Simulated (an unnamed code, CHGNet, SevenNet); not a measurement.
## Formation enthalpy of tetradymite Sb2Te3: levels of theory against measurement

Reference value: -0.117 ± 0.003 eV/atom (measured, 298 K, copied from a table, unchecked, no zero-point or thermal correction; as tabulated in Wang et al. (2021), doi:10.1038/s41598-021-94550-5).

```json
[
 {"level (code)": "CHGNet 0.3.0 (CHGNet)", "value (eV/atom)": "-0.359", "difference (eV/atom)": "-0.242"},
 {"level (code)": "CHGNet-r²SCAN (CHGNet)", "value (eV/atom)": "-0.170", "difference (eV/atom)": "-0.053"},
 {"level (code)": "SevenNet-0 (SevenNet)", "value (eV/atom)": "-0.158", "difference (eV/atom)": "-0.041"},
 {"level (code)": "LDA (unnamed code)", "value (eV/atom)": "-0.119", "difference (eV/atom)": "-0.002"},
 {"level (code)": "PBE (unnamed code)", "value (eV/atom)": "-0.130", "difference (eV/atom)": "-0.013"},
 {"level (code)": "PBEsol (unnamed code)", "value (eV/atom)": "-0.123", "difference (eV/atom)": "-0.006"},
 {"level (code)": "r²SCAN (unnamed code)", "value (eV/atom)": "-0.132", "difference (eV/atom)": "-0.015"},
 {"level (code)": "HSE06 (unnamed code)", "value (eV/atom)": "-0.125", "difference (eV/atom)": "-0.008"}
]
```

Nearest, and too close to rank with a margin of 0.050 eV/atom (twice that across the reference) picked here for doubts on the reference and the settings, and for temperature and zero-point motion: LDA (-0.002 eV/atom), PBEsol (-0.006 eV/atom), HSE06 (-0.008 eV/atom), PBE (-0.013 eV/atom), r²SCAN (-0.015 eV/atom), SevenNet-0 (-0.041 eV/atom). CHGNet 0.3.0 (-0.242 eV/atom) lies farthest from it.

The measured value isn't corrected to a static lattice, so vibrations enter the comparison.  Density-functional levels without +SOC have no spin–orbit coupling, which shifts binding energies of heavy elements. CHGNet 0.3.0: the energies of CHGNet 0.3.0 hold corrections fitted to measured formation enthalpies. LDA, PBE, PBEsol, r²SCAN, HSE06: the cell comes from a level without a dispersion term, which matters for the spacing of layers, chains or molecules. PBE, r²SCAN: an element that serves as reference relaxed to a cell well above its measured volume. Each level is taken at its own relaxed cell. Cutoffs and k meshes differ between the levels. The unnamed code's density-functional and Hartree–Fock values are scalar-relativistic unless marked +SOC, with PAW data made under PBE.

Machine-learned potentials (CHGNet 0.3.0, CHGNet-r²SCAN, SevenNet-0) are trained on DFT data, which may include these solids.

Differences are worked out from the printed values.

The unnamed code is a first-principles code.
